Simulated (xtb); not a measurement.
# C2H4O2 (methyl formate): GFN1-xTB

What is the solvation energy at fixed shape (GBSA, dmso) of C2H4O2 (methyl formate) at GFN1-xTB? 

Program for the calculation: xtb 6.7.1.

5 further runs of the same task are left out: 2 that didn't finish, 3 set aside as unsound or not needed.

**Experimental background.**

Raman jet spectroscopy of methyl methanoate diluted in helium and cooled in a supersonic expansion gives most of the fundamentals considered here [2]. The C=O stretch ν5 lies at 1755 cm⁻¹ [2]. In the CH₃ bending region, the symmetric bend ν6 is at 1465 cm⁻¹, the asymmetric bend ν7 at 1452 ± 4 cm⁻¹ and the umbrella mode ν8 at 1438 cm⁻¹ [2]. The in-plane C–H bend ν9 follows at 1370 cm⁻¹ and its out-of-plane counterpart ν13 at 1024 ± 4 cm⁻¹ [2]. The out-of-phase C–O/O–C stretch, mixed with in-plane CH₃ wagging, is at 1210 cm⁻¹ (ν10), the in-phase stretch at 928 cm⁻¹ (ν14), and the out-of-plane CH₃ wag, which may overlap ν11, at 1167 cm⁻¹ (ν12) [2]. Of the skeletal modes, ν15, which combines O=C–O and C–O–C bending with opposite signs, is at 769 cm⁻¹, and the C–O–C=O torsion ν16 at 332 ± 4 cm⁻¹ [2]. The C–O–C bend ν17 appears as an asymmetric double peak at 312 and 315 cm⁻¹ [2]. The values given with ± 4 cm⁻¹ are for bands without a sharp Q-branch and are mean positions of rotational maxima, not resolved band origins [2].

For the methyl torsion ν18, the jet spectrum gives 132 ± 4 cm⁻¹, again from rotational maxima, in agreement with an earlier infrared value of 130 cm⁻¹ quoted in the same work [2]. The very low barrier of this torsion in methyl esters, about 5 kJ mol⁻¹, leads the source to regard the mode as unsuitable for benchmarking harmonic calculations [2]. In an argon matrix at 11 K, formed by recondensing irradiated methanol ice, the C=O stretch is found at 1746.7 cm⁻¹ [1]. This is about 8 cm⁻¹ below the jet value, a difference that may reflect the argon environment. A harmonic calculation omits the anharmonicity that lowers the measured C=O fundamental, typically by roughly 30 cm⁻¹.

Sources

[1] "VIZSLA -- Versatile Ice Zigzag Sublimation Setup for Laboratory Astrochemistry" (2021, arXiv:2107.00445)
[2] "Quantifying Conformational Isomerism in Chain Molecules by Linear Raman Spectroscopy: The Case of Methyl Esters" (2021, doi:10.3390/molecules26154523)

The runs below aren't set against these values.

## 1. Starting point

The species is C2H4O2 (8 atoms), meant as a singlet with charge 0. SMILES: `COC=O`. Geometry: relaxed at PBE0-D4/def2-TZVP. This is one conformer, not always the lowest.

Bond lengths: C1–O2 1.427 Å, O2–C3 1.330 Å, C3–O4 1.196 Å, C1–H5 1.091 Å, C1–H6 1.087 Å, C1–H7 1.091 Å, C3–H8 1.100 Å. Angles: C1–O2–C3 115.2°, O2–C3–O4 125.8°, O2–C1–H5 110.5°, O2–C1–H6 105.9°, O2–C1–H7 110.5°, O2–C3–H8 109.2°, O4–C3–H8 125.0°, H5–C1–H6 110.6°, H5–C1–H7 108.9°, H6–C1–H7 110.6°.

## 2. Energy and gradient at GFN1-xTB

struc.tmol

```
$coord
      0.023621576558      1.916182290371     -0.214861860370  c
      0.124155006388     -0.173287885628      1.488348295755  o
      0.031180481056     -2.441148207792      0.409503651206  c
     -0.125099869450     -2.843470899724     -1.808845846492  o
     -1.731933993220      1.882356192740     -1.294273422756  h
      0.118107882789      3.600684157862      0.957335254735  h
      1.613637137818      1.855144136545     -1.524820009961  h
      0.120942471976     -3.904363146089      1.882356192740  h
$end
```

Started as:

```sh
$ xtb struc.tmol --json --grad --chrg 0 --gfn 1 | tee struc.out
```

What it wrote:

```text
* xtb version 6.7.1
[...]
          :  # basis functions                  24          :
[...]
          :  # electrons                        24          :
[...]
          :  Hamiltonian                  GFN1-xTB          :
[...]
          :  net charge                          0          :
          :  unpaired electrons                  0          :
[...]
   *** convergence criteria satisfied after 10 iterations ***
[...]
         ::                     SUMMARY                     ::
         :::::::::::::::::::::::::::::::::::::::::::::::::::::
         :: total energy             -15.783804578217 Eh    ::
         :: gradient norm              0.011095748066 Eh/a0 ::
         :: HOMO-LUMO gap              5.743659971949 eV    ::
         ::.................................................::
         :: SCC energy               -15.913510345740 Eh    ::
         :: -> electrostatic           0.082725756611 Eh    ::
         :: repulsion energy           0.131396388557 Eh    ::
         :: dispersion energy         -0.001690621033 Eh    ::
         :: halogen bond corr.         0.000000000000 Eh    ::
         :: add. restraining           0.000000000000 Eh    ::
         :: total charge              -0.000000000000 e     ::
         :::::::::::::::::::::::::::::::::::::::::::::::::::::
[...]
        12        2.0000           -0.4774116             -12.9910 (HOMO)
        13                         -0.2663360              -7.2474 (LUMO)
[...]
     #   Z sym  total        # sym  WBO       # sym  WBO       # sym  WBO
 ---------------------------------------------------------------------------
     1   6      3.882 --     6      0.988     7      0.980     5      0.980
                             2      0.905
     2   8      2.219 --     3      1.128     1      0.905     4      0.149
     3   6      3.837 --     4      1.751     2      1.128     8      0.931
     4   8      1.974 --     3      1.751     2      0.149
     5   1      1.009 --     1      0.980
     6   1      1.013 --     1      0.988
     7   1      1.009 --     1      0.980
     8   1      1.011 --     3      0.931
 ---------------------------------------------------------------------------
[...]
          | TOTAL ENERGY              -15.783804578217 Eh   |
          | GRADIENT NORM               0.011095748066 Eh/α |
          | HOMO-LUMO GAP               5.743659971949 eV   |
           -------------------------------------------------
[...]
```

Standard error:

```text
normal termination of xtb
```

Run time: 0.022 s. Hardware: 1 thread of Arm Neoverse V1, shared host.

## 3. Energy and gradient at GFN1-xTB (GBSA dmso)

coord

```
$coord
      0.023621576558      1.916182290371     -0.214861860370  c
      0.124155006388     -0.173287885628      1.488348295755  o
      0.031180481056     -2.441148207792      0.409503651206  c
     -0.125099869450     -2.843470899724     -1.808845846492  o
     -1.731933993220      1.882356192740     -1.294273422756  h
      0.118107882789      3.600684157862      0.957335254735  h
      1.613637137818      1.855144136545     -1.524820009961  h
      0.120942471976     -3.904363146089      1.882356192740  h
$end
```

Started as:

```sh
$ xtb coord --grad --gbsa dmso --gfn 1 --pop -v > xtb.out 2> xtb.err
```

What it wrote:

```text
* xtb version 6.7.1
[...]
      * Solvation model:               GBSA
        Solvent                        dmso
[...]
        Solvent mass                       7.8130E+01 g/mol
[...]
          :  # basis functions                  24          :
[...]
          :  # electrons                        24          :
[...]
          :  Hamiltonian                  GFN1-xTB          :
[...]
          :  net charge                          0          :
          :  unpaired electrons                  0          :
[...]
   *** convergence criteria satisfied after 10 iterations ***
[...]
         ::                     SUMMARY                     ::
         :::::::::::::::::::::::::::::::::::::::::::::::::::::
         :: total energy             -15.790110796189 Eh    ::
         :: w/o Gsasa/hb/shift       -15.794054099344 Eh    ::
         :: gradient norm              0.027586035403 Eh/a0 ::
         :: HOMO-LUMO gap              5.767299650707 eV    ::
         ::.................................................::
         :: HOMO orbital eigv.       -13.190265261785 eV    ::
         :: LUMO orbital eigv.        -7.422965611078 eV    ::
         ::.................................................::
         :: SCC energy               -15.919816563712 Eh    ::
         :: -> electrostatic           0.091657644196 Eh    ::
         :: -> Gsolv                  -0.007289439495 Eh    ::
         ::    -> Gelec               -0.011232742650 Eh    ::
         ::    -> Gsasa                0.000058186156 Eh    ::
         ::    -> Ghb                 -0.000335070262 Eh    ::
         ::    -> Gshift               0.004220187262 Eh    ::
[...]
        12        2.0000           -0.4847333             -13.1903 (HOMO)
        13                         -0.2727890              -7.4230 (LUMO)
[...]
     #   Z sym  total        # sym  WBO       # sym  WBO       # sym  WBO
 ---------------------------------------------------------------------------
     1   6      3.868 --     6      0.986     7      0.980     5      0.980
                             2      0.893
     2   8      2.219 --     3      1.144     1      0.893     4      0.147
     3   6      3.821 --     4      1.719     2      1.144     8      0.929
     4   8      1.937 --     3      1.719     2      0.147
     5   1      1.006 --     1      0.980
     6   1      1.010 --     1      0.986
     7   1      1.006 --     1      0.980
     8   1      1.007 --     3      0.929
 ---------------------------------------------------------------------------
[...]
          | TOTAL ENERGY              -15.790110796189 Eh   |
          | GRADIENT NORM               0.027586035403 Eh/α |
          | HOMO-LUMO GAP               5.767299650707 eV   |
           -------------------------------------------------
[...]
```

Standard error:

```text
normal termination of xtb
```

Wall time 0.022 s (1 thread of Arm Neoverse V1, shared host).

## 4. Results

At GFN1-xTB:

| quantity | value |
| --- | --- |
| gas phase: total energy | -15.78380 Eh |
| gas phase: dipole moment | 2.41 D |
| gas phase: HOMO energy | -12.99 eV |
| gas phase: LUMO energy | -7.25 eV |
| gas phase: HOMO–LUMO gap | 5.74 eV |
| gas phase: dispersion energy | -4.44 kJ/mol |
| gas phase: largest force on an atom | 0.376 eV/Å |
| GBSA, dmso: total energy | -15.79011 Eh |
| GBSA, dmso: dipole moment | 2.69 D |
| GBSA, dmso: HOMO energy | -13.19 eV |
| GBSA, dmso: LUMO energy | -7.42 eV |
| GBSA, dmso: HOMO–LUMO gap | 5.77 eV |
| GBSA, dmso: dispersion energy | -4.44 kJ/mol |
| GBSA, dmso: solvent term in the energy | -19.1 kJ/mol |
| GBSA, dmso: largest force on an atom | 1.028 eV/Å |
| energy change from gas to solvent at fixed shape | -0.172 eV |

The solvent model (GBSA, dmso) lowers the energy by 0.17 eV (−4.0 kcal/mol) at the same shape. The largest force (GBSA, dmso) is 1.03 eV/Å: the shape isn't a stationary point for this species at this level. The largest force (gas phase) is 0.38 eV/Å: the shape isn't a stationary point for this species at this level.
